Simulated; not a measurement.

What do other methods and options give for AlNH (doublet) at this geometry, and how long do they take?

The runs use an electronic-structure code, Gaussian basis; the settings change from run to run.

23 further runs of the same task are left out: 2 for a known fault of the program, 17 that didn't finish, 4 set aside as unsound or not needed.

### Step 1. The geometry

The geometry derives from a PBE0/def2-TZVP stationary point (not a proven minimum). One bond is set to the value named and the two fragments are kept rigid.

3 atoms, charge 0, spin multiplicity 2.

Atoms are counted from 1 here; the program's logs count them from 0.

Bond lengths: Al1–N2 1.595 Å, Al1–H3 1.580 Å. Angles: N2–Al1–H3 180.0°.

### Step 2. NEVPT4(SD)(7,6)/6-31G

Input file in.yaml:

```yaml
crystal:
  periodic: [false, false, false]
  atoms:
    - {symbol: Al, position_ang: [0.000000, 0.000000, 0.004968]}
    - {symbol: N, position_ang: [0.000000, 0.000000, -1.590032]}
    - {symbol: H, position_ang: [0.000000, 0.000000, 1.585063]}
basis:
  gaussian: {orbitals: 6-31G}
magnetization: {spin_polarized: false, initial_magnetization: 1}
correlation: {method: fic_nevpt4_sd, electrons: all, active_space: {window: {electrons: 7, orbitals: 6}}}
```

Command:

```bash
dft run in.yaml --threads 1 --pin off --events-out ev --progress --plain --max-ram 2393MiB
```

Output:

```text
Functional definition: HF
  name "HF"
  cite "Fock, Z. Phys. 61, 126 (1930) doi:10.1007/BF01340294"
  parent pbe
  exchange = exact_x
  correlation = 0
305 factors; integrals over basis functions are off by at most 1.1e-4 eV
mean field evaluation 1: about -8071.5540 eV, gradient 3.0e1 eV
mean field evaluation 2: about -8071.5743 eV, gradient 3.0e1 eV
mean field evaluation 4: about -8074.3586 eV, gradient 2.9e0 eV
mean field evaluation 8: about -8074.5311 eV, gradient 9.6e-1 eV
mean field evaluation 16: about -8074.2080 eV, gradient 6.3e0 eV
mean field evaluation 32: about -8074.5110 eV, gradient 2.5e0 eV
mean field evaluation 64: about -8074.5527 eV, gradient 1.2e-1 eV
mean field evaluation 96: about -8067.1172 eV, gradient 3.9e1 eV
mean field -8074.55281407 eV, -296.7343427886 hartree, gradient 3.9e-6 eV, S^2 0.750000; 10 other end points of the search recorded, 0 dependent functions left out
reference -8074.55281407 eV, -296.7343427886 hartree; 11, 10 occupied and 13, 14 virtual orbitals, 305 factors
state -8076.36978797 eV, -296.8011153478 hartree
state -8076.36978797 eV, -296.8011153478 hartree; corrected -8078.76709263 eV, -296.8892146693 hartree
Total energy: -8078.76709263 eV, -296.8892146693 hartree
```

It took 1.7 s on 1 thread of Arm Neoverse V1, shared host.

From the report: 76 determinants; active occupations 2.00, 1.96, 1.92, 1.00, 0.08, 0.04.

### Step 3. CCSD on ROHF/6-31G

in.yaml, as its differences from that of step 2:

```diff
@@ -9,2 +9,3 @@
 magnetization: {spin_polarized: false, initial_magnetization: 1}
-correlation: {method: fic_nevpt4_sd, electrons: all, active_space: {window: {electrons: 7, orbitals: 6}}}
+correlation: {method: ccsd, electrons: outside_noble_gas}
+scf: {omitted_lower_state_checks: [cluster_reference]}
```

Launched as before.

Output, cut to the lines that bear on the results:

```text
Functional definition: HF
  name "HF"
  cite "Fock, Z. Phys. 61, 126 (1930) doi:10.1007/BF01340294"
  parent pbe
[...]
305 factors; integrals over basis functions are off by at most 1.1e-4 eV
[...]
mean field -8074.55281407 eV, -296.7343427886 hartree, gradient 3.9e-6 eV, S^2 0.750000; 10 other end points of the search recorded, 0 dependent functions left out
6 core orbitals not correlated: weight in the atoms' cores, before any rotation towards them, 1.000 or more for the frozen orbitals, at most 0.000 for the correlated occupied ones
reference -8074.55281407 eV, -296.7343427886 hartree; 5, 4 occupied and 13, 14 virtual orbitals, 305 factors
second order -3.66901624 eV of doubles, -0.01039063 eV of singles
cycle   1  -3.69198509 eV  change   -1.2e-2 eV  update   1.2e-1
[...]
cycle  14  -4.05839597 eV  change   -3.2e-6 eV  update   7.3e-6
WARN: the results are in doubt because among natural orbitals full CI differs from the method by -0.120 eV
Total energy: -8078.61121004 eV, -296.8834860895 hartree
In doubt: among natural orbitals full CI differs from the method by -0.120 eV
Checks for a lower state left out: cluster_reference
```

Run time: 0.6 s. Hardware: 1 thread of Arm Neoverse V1, shared host.

From the report: correlation -4.0584 eV; T1 0.037; largest double amplitude 0.11. The program marks this result as in doubt; its last lines say why.

### Step 4. MP2 on UHF/6-31G

Input file in.yaml:

```yaml
crystal:
  periodic: [false, false, false]
  atoms:
    - {symbol: Al, position_ang: [0.000000, 0.000000, 0.004968]}
    - {symbol: N, position_ang: [0.000000, 0.000000, -1.590032]}
    - {symbol: H, position_ang: [0.000000, 0.000000, 1.585063]}
basis:
  gaussian: {orbitals: 6-31G}
magnetization: {spin_polarized: true, initial_magnetization: 1}
correlation: {method: mp2, electrons: outside_noble_gas}
```

The command is unchanged.

Output, cut to the lines that bear on the results:

```text
Functional definition: HF
  name "HF"
  cite "Fock, Z. Phys. 61, 126 (1930) doi:10.1007/BF01340294"
  parent pbe
[...]
305 factors; integrals over basis functions are off by at most 1.1e-4 eV
[...]
mean field -8074.71568333 eV, -296.7403281235 hartree, gradient 2.5e-6 eV, S^2 1.071423; 19 other end points of the search recorded, 0 dependent functions left out
6 core orbitals not correlated: weight in the atoms' cores, before any rotation towards them, 1.000 or more for the frozen orbitals, at most 0.000 for the correlated occupied ones
reference -8074.71568333 eV, -296.7403281235 hartree; 5, 4 occupied and 13, 14 virtual orbitals, 305 factors
second order -3.08847258 eV of doubles, -0.00000000 eV of singles
Total energy: -8077.80415591 eV, -296.8538273974 hartree
```

Run time: 0.63 s. Hardware: 1 thread of Arm Neoverse V1, shared host.

From the report: ⟨S²⟩ of the determinant 1.071 (pure doublet: 0.75).

### Step 5. BCCD on UHF/def2-SVP

in.yaml, as its differences from that of step 4:

```diff
@@ -7,4 +7,5 @@
 basis:
-  gaussian: {orbitals: 6-31G}
+  gaussian: {orbitals: def2-SVP}
 magnetization: {spin_polarized: true, initial_magnetization: 1}
-correlation: {method: mp2, electrons: outside_noble_gas}
+correlation: {method: bccd, electrons: outside_noble_gas}
+output: {forces: true}
```

Launched as before.

Output, cut to the lines that bear on the results:

```text
Functional definition: HF
  name "HF"
  cite "Fock, Z. Phys. 61, 126 (1930) doi:10.1007/BF01340294"
  parent pbe
[...]
349 factors; integrals over basis functions are off by at most 1.2e-3 eV
[...]
mean field -8073.07032220 eV, -296.6798622173 hartree, gradient 1.6e-6 eV, S^2 0.911298; 20 other end points of the search recorded, 0 dependent functions left out
determinant -8073.07032220 eV, -296.6798622173 hartree, with singles and doubles -8078.85001639 eV, -296.8922620610 hartree
determinant -8072.69339671 eV, -296.6660104611 hartree, with singles and doubles -8078.52054435 eV, -296.8801541871 hartree
determinant -8070.81800029 eV, -296.5970909138 hartree, with singles and doubles -8075.55084213 eV, -296.7710196433 hartree
determinant -8070.28959826 eV, -296.5776724972 hartree, with singles and doubles -8075.17673339 eV, -296.7572714006 hartree
[...]
6 core orbitals not correlated: weight in the atoms' cores, before any rotation towards them, 1.000 or more for the frozen orbitals, at most 0.000 for the correlated occupied ones
reference -8073.07032220 eV, -296.6798622173 hartree; 5, 4 occupied and 26, 27 virtual orbitals, 349 factors
second order -5.04072408 eV of doubles, -0.00000000 eV of singles
cycle   1  -5.72783488 eV  change    6.0e-2 eV  update   2.5e-2
[...]
cycle  18  -5.74375373 eV  change    9.2e-8 eV  update   1.2e-7
WARN: the results are in doubt because among natural orbitals full CI differs from the method by -0.135 eV
[...]
Total energy: -8078.81407593 eV, -296.8909412737 hartree
Atom 0 at     0.000000     0.000000     0.004968 Å, force    -0.000000    -0.000000     6.281456 eV/Å
Atom 1 at     0.000000     0.000000    -1.590032 Å, force     0.000000     0.000000    -6.112154 eV/Å
Atom 2 at     0.000000     0.000000     1.585063 Å, force     0.000000     0.000000    -0.169302 eV/Å
Dipole moment:     0.000000    -0.000000     0.733745 e Å
In doubt: among natural orbitals full CI differs from the method by -0.135 eV
```

Wall time 5.5 s (1 thread of Arm Neoverse V1, shared host).

From the report: ⟨S²⟩ of the determinant 0.911 (pure doublet: 0.75); correlation -5.7438 eV; largest double amplitude 0.09. Mind the lines of doubt at the end of the log.

### Step 6. CCSD on UHF/def2-SVPD

in.yaml, as its differences from that of step 5:

```diff
@@ -7,5 +7,6 @@
 basis:
-  gaussian: {orbitals: def2-SVP}
+  gaussian: {orbitals: def2-SVPD}
 magnetization: {spin_polarized: true, initial_magnetization: 1}
-correlation: {method: bccd, electrons: outside_noble_gas}
-output: {forces: true}
+correlation: {method: ccsd, electrons: valence}
+accuracy: high
+scf: {lower_state_search: light}
```

The command is unchanged.

Output, cut to the lines that bear on the results:

```text
Functional definition: HF
  name "HF"
  cite "Fock, Z. Phys. 61, 126 (1930) doi:10.1007/BF01340294"
  parent pbe
[...]
925 factors; integrals over basis functions are off by at most 3.9e-9 eV
[...]
mean field -8073.32499819 eV, -296.6892213871 hartree, gradient 3.0e-8 eV, S^2 0.841141; 20 other end points of the search recorded, 0 dependent functions left out
determinant -8073.32499819 eV, -296.6892213871 hartree, with singles and doubles -8079.43865012 eV, -296.9138939516 hartree
determinant -8072.89982380 eV, -296.6735965165 hartree, with singles and doubles -8079.04598469 eV, -296.8994637633 hartree
determinant -8071.04366903 eV, -296.6053840871 hartree, with singles and doubles -8076.05785842 eV, -296.7896521485 hartree
determinant -8070.53354902 eV, -296.5866375224 hartree, with singles and doubles -8075.68885083 eV, -296.7760913696 hartree
determinant -8070.45585912 eV, -296.5837824712 hartree, with singles and doubles -8075.39060202 eV, -296.7651309280 hartree
determinant -8070.26158838 eV, -296.5766431533 hartree, with singles and doubles -8075.12851131 eV, -296.7554992718 hartree
determinant -8073.32499819 eV, -296.6892213871 hartree, with singles and doubles -8079.42910364 eV, -296.9135431250 hartree
determinant -8072.89982380 eV, -296.6735965165 hartree, with singles and doubles -8079.04459847 eV, -296.8994128205 hartree
6 core orbitals not correlated: weight in the atoms' cores, before any rotation towards them, 1.000 or more for the frozen orbitals, at most 0.000 for the correlated occupied ones
reference -8073.32499819 eV, -296.6892213871 hartree; 5, 4 occupied and 41, 42 virtual orbitals, 925 factors
second order -5.43966029 eV of doubles, -0.00000000 eV of singles
cycle   1  -6.10410388 eV  change    1.6e-6 eV  update   3.7e-6
[...]
cycle  16  -6.10410347 eV  change  -4.0e-11 eV  update  4.5e-10
Total energy: -8079.42910166 eV, -296.9135430523 hartree
```

Wall time 12 s (1 thread of Arm Neoverse V1, shared host).

From the report: ⟨S²⟩ of the determinant 0.841 (pure doublet: 0.75); correlation -6.1041 eV; T1 0.040; largest double amplitude 0.05.

### Step 7. All runs side by side

Where basis and cores are those of an earlier FCI/6-31G run (-8078.8343 eV), and the state is the same kind, the miss against it is given. † marks a result that the program doubts.

```
                 level         correlated  functions  energy (eV)  from FCI (meV)    time
 NEVPT4(SD)(7,6)/6-31G                all         24   -8078.7671                   1.7 s
  CCSD on ROHF/6-31G †  outside noble gas         24   -8078.6112           223.1   0.6 s
      MP2 on UHF/6-31G  outside noble gas         24   -8077.8042          1030.1  0.63 s
BCCD on UHF/def2-SVP †  outside noble gas         37   -8078.8141                   5.5 s
 CCSD on UHF/def2-SVPD            valence         52   -8079.4291                    12 s
```

### Step 8. What came out

| quantity | value |
| --- | --- |
| runs | 5 |
| quickest | CCSD on ROHF/6-31G †, 0.6 s |
| slowest | CCSD on UHF/def2-SVPD, 12 s |

In words: Total energies in different bases, with other cores or another treatment of relativity can't be set against each other. CCSD on UHF/def2-SVPD took 20 times as long as CCSD on ROHF/6-31G †; the jobs differ in more than the method. Among the correlated runs with a miss given, it spans +223 to +1030 meV.
